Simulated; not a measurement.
# How well does each level of theory give the band gap of 4H SiC?

Reference value: 3.26 eV (measured, temperature not stated, not corrected to a static lattice; as tabulated in Deguchi et al. (2016), arXiv:1512.06930).

Task: What do LDA, PBE, PBE-D3(BJ), r²SCAN+rVV10, PBE0 give, and how far is each from the reference?

Result: 
```
level (code)                value (eV)  cell (Å³/atom)  difference (eV)
---------------------  ---------------  --------------  ---------------
LDA           2.15 (indirect)           10.36            -1.11
PBE           2.20 (indirect)           10.36            -1.06
PBE-D3(BJ)    2.23 (indirect)           10.28            -1.03
r²SCAN+rVV10  2.56 (indirect)           10.30            -0.70
PBE0          3.83 (indirect)           10.36            +0.57
```

Nearest, and too close to rank with a margin of 0.23 eV (twice that across the reference) picked here for doubts on the reference and the settings, and for temperature and zero-point motion: PBE0 (+0.57 eV), r²SCAN+rVV10 (-0.70 eV). Farthest off, and likewise too close to rank: LDA (-1.11 eV), PBE (-1.06 eV), PBE-D3(BJ) (-1.03 eV). No level tried lands within 0.5 eV.

Density-functional values are differences of (generalised) Kohn–Sham levels of a static lattice; semilocal ones lie below quasiparticle gaps as a rule. Measured values hold zero-point and thermal shifts unless a correction is named.  Values are at the measured cell; PBE-D3(BJ) at the level's own relaxed cell; r²SCAN+rVV10 at the level's own relaxed cell. Cutoffs and k meshes differ between the levels. The program's density-functional and Hartree–Fock values are scalar-relativistic unless marked +SOC, with PAW data made under PBE.

Differences are worked out from the printed values.

The program is a code for electronic structure.
